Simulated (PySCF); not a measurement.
CH₅Si (SMILES C[SiH2-]), charge -1, singlet, at the geometry of the source list (in this run its highest filled SCF level lies above zero, so its values depend strongly on the basis, on diffuse functions most of all); BLYP/cc-pVDZ, TDDFT (PySCF).

PySCF was given this input:
```python
from pyscf import gto, scf, dft, tdscf

mol = gto.Mole()
mol.atom = '''
    C     0.00000000    0.19874800   -0.78725300
    Si    0.00000000    0.19874800    1.09291600
    H     0.00000000   -0.82101400   -1.17915000
    H    -0.88314000    0.70862900   -1.17915000
    H     0.88314000    0.70862900   -1.17915000
    H    -1.20484400   -0.49686900    1.61589500
    H     1.20484400   -0.49686900    1.61589500
'''
mol.basis = 'cc-pvdz'
mol.charge = -1
mol.verbose = 4
mol.build()

mf = dft.RKS(mol)
mf.xc = 'blyp'
mf.kernel()
td = mf.TDDFT()
td.nstates = 5
td.kernel()
td.analyze()
```

Output, abridged:

```
PySCF version 2.14.0

[INPUT] verbose = 4
[INPUT] num. atoms = 7
[INPUT] num. electrons = 26
[INPUT] charge = -1
[INPUT] spin (= nelec alpha-beta = 2S) = 0
[INPUT] symmetry False subgroup None
[INPUT] Mole.unit = angstrom
[INPUT] Symbol           X                Y                Z      unit          X                Y                Z       unit  Magmom
[INPUT]  1 C      0.000000000000   0.198748000000  -0.787253000000 AA    0.000000000000   0.375579287805  -1.487692560742 Bohr   0.0
[INPUT]  2 Si     0.000000000000   0.198748000000   1.092916000000 AA    0.000000000000   0.375579287805   2.065311917155 Bohr   0.0
[INPUT]  3 H      0.000000000000  -0.821014000000  -1.179150000000 AA    0.000000000000  -1.551491604434  -2.228270559781 Bohr   0.0
[INPUT]  4 H     -0.883140000000   0.708629000000  -1.179150000000 AA   -1.668892729648   1.339114733924  -2.228270559781 Bohr   0.0
[INPUT]  5 H      0.883140000000   0.708629000000  -1.179150000000 AA    1.668892729648   1.339114733924  -2.228270559781 Bohr   0.0
[INPUT]  6 H     -1.204844000000  -0.496869000000   1.615895000000 AA   -2.276825182825  -0.938946329787   3.053598996054 Bohr   0.0
[INPUT]  7 H      1.204844000000  -0.496869000000   1.615895000000 AA    2.276825182825  -0.938946329787   3.053598996054 Bohr   0.0

nuclear repulsion = 55.6378959245586
number of shells = 25
number of NR pGTOs = 102
number of NR cGTOs = 57
basis = cc-pvdz
ecp = {}

******** <class 'pyscf.dft.rks.RKS'> ********
method = RKS
initial guess = minao
damping factor = 0
level_shift factor = 0
DIIS = <class 'pyscf.scf.diis.CDIIS'>
diis_start_cycle = 1
diis_space = 8
diis_damp = 0
SCF conv_tol = 1e-09
SCF conv_tol_grad = None
SCF max_cycles = 50
direct_scf = True
direct_scf_tol = 1e-13
XC library pyscf.dft.libxc version 7.1.2
    S. Lehtola, C. Steigemann, M. J. T. Oliveira, and M. A. L. Marques,  SoftwareX 7, 1–5 (2018)
XC functionals = blyp
    A. D. Becke,  Phys. Rev. A 38, 3098 (1988)
    C. Lee, W. Yang, and R. G. Parr,  Phys. Rev. B 37, 785 (1988)
    B. Miehlich, A. Savin, H. Stoll, and H. Preuss,  Chem. Phys. Lett. 157, 200 (1989)
radial grids:
    Treutler-Ahlrichs [JCP 102, 346 (1995); DOI:10.1063/1.469408] (M4) radial grids

becke partition: Becke, JCP 88, 2547 (1988); DOI:10.1063/1.454033
pruning grids: <function nwchem_prune>
grids dens level: 3
symmetrized grids: False
atomic radii adjust function: <function treutler_atomic_radii_adjust>
small_rho_cutoff = 0
Set gradient conv threshold to 3.16228e-05
Initial guess from minao.
tot grids = 82344
init E= -330.375951052246
  HOMO = -0.169007420304947  LUMO = -0.00873022672368329  gap/eV = 4.36136
cycle= 1 E= -330.412369033393  delta_E= -0.0364  |g|= 0.52  |ddm|= 2.19
  HOMO = 0.18659307351627  LUMO = 0.261747751865259  gap/eV = 2.04506
cycle= 2 E= -330.28948099124  delta_E= 0.123  |g|= 0.826  |ddm|= 1.96
  HOMO = 0.128803323950678  LUMO = 0.214156753808982  gap/eV = 2.32259
cycle= 3 E= -330.50356144878  delta_E= -0.214  |g|= 0.0859  |ddm|= 1.24
  HOMO = 0.11448042920214  LUMO = 0.217284759423172  gap/eV = 2.79745
cycle= 4 E= -330.506763120973  delta_E= -0.0032  |g|= 0.0209  |ddm|= 0.249
  HOMO = 0.117421692332917  LUMO = 0.216570195658042  gap/eV = 2.69797
cycle= 5 E= -330.50693994987  delta_E= -0.000177  |g|= 0.0041  |ddm|= 0.0488
  HOMO = 0.117096484357324  LUMO = 0.216374164648402  gap/eV = 2.70148
cycle= 6 E= -330.506946297009  delta_E= -6.35e-06  |g|= 0.000821  |ddm|= 0.0108
  HOMO = 0.117153481386163  LUMO = 0.21641783536915  gap/eV = 2.70112
cycle= 7 E= -330.506946613353  delta_E= -3.16e-07  |g|= 0.000138  |ddm|= 0.00241
  HOMO = 0.117137257556517  LUMO = 0.216412245919074  gap/eV = 2.70141
cycle= 8 E= -330.506946621743  delta_E= -8.39e-09  |g|= 3.72e-05  |ddm|= 0.000424
  HOMO = 0.117138837326486  LUMO = 0.216410137739156  gap/eV = 2.70131
cycle= 9 E= -330.506946622303  delta_E= -5.61e-10  |g|= 7.26e-06  |ddm|= 0.000113
  HOMO = 0.117136927060152  LUMO = 0.216409191631691  gap/eV = 2.70134
Extra cycle  E= -330.506946622298  delta_E= 5.4e-12  |g|= 8.22e-06  |ddm|= 3.41e-05
converged SCF energy = -330.506946622298

******** <class 'pyscf.tdscf.rks.CasidaTDDFT'> for <class 'pyscf.dft.rks.RKS'> ********
nstates = 5 singlet
deg_eia_thresh = 1.000e-03
wfnsym = None
conv_tol = 1e-05
eigh lindep = 1e-12
eigh level_shift = 0
eigh max_cycle = 100

Excitation energies (eV)
[2.81673327 4.32335774 4.39557721 4.7240314  5.07471132]

** Singlet excitation energies and oscillator strengths **
Excited State   1:      2.81673 eV    440.17 nm  f=0.0201
      13 -> 14        0.70443
Excited State   2:      4.32336 eV    286.78 nm  f=0.0013
      13 -> 15       -0.70663
Excited State   3:      4.39558 eV    282.07 nm  f=0.0149
      13 -> 16        0.69508
      13 -> 17       -0.12060
Excited State   4:      4.72403 eV    262.45 nm  f=0.0216
      13 -> 16       -0.12515
      13 -> 17       -0.68888
Excited State   5:      5.07471 eV    244.32 nm  f=0.0985
      13 -> 18        0.70088

** Transition electric dipole moments (AU) **
state          X           Y           Z        Dip. S.      Osc.
  1        -0.0000     -0.1741      0.5102      0.2907      0.0201
  2         0.1087     -0.0000     -0.0000      0.0118      0.0013
  3        -0.0000     -0.2294     -0.2932      0.1386      0.0149
  4        -0.0000      0.1414     -0.4086      0.1870      0.0216
  5         0.8899      0.0000     -0.0000      0.7919      0.0985

** Transition velocity dipole moments (imaginary part, AU) **
state          X           Y           Z        Dip. S.      Osc.
  1         0.0000      0.0030      0.0681      0.0047      0.0300
  2         0.0089     -0.0000     -0.0000      0.0001      0.0003
  3        -0.0000     -0.0747     -0.0511      0.0082      0.0338
  4        -0.0000      0.0525     -0.0926      0.0113      0.0435
  5         0.2018      0.0000     -0.0000      0.0407      0.1455

** Transition magnetic dipole moments (imaginary part, AU) **
state          X           Y           Z
  1        -0.8769      0.0000     -0.0000
  2         0.0000     -0.2506      0.1026
  3         0.2795      0.0000     -0.0000
  4         0.4229      0.0000     -0.0000
  5         0.0000     -0.5785      0.7506
```
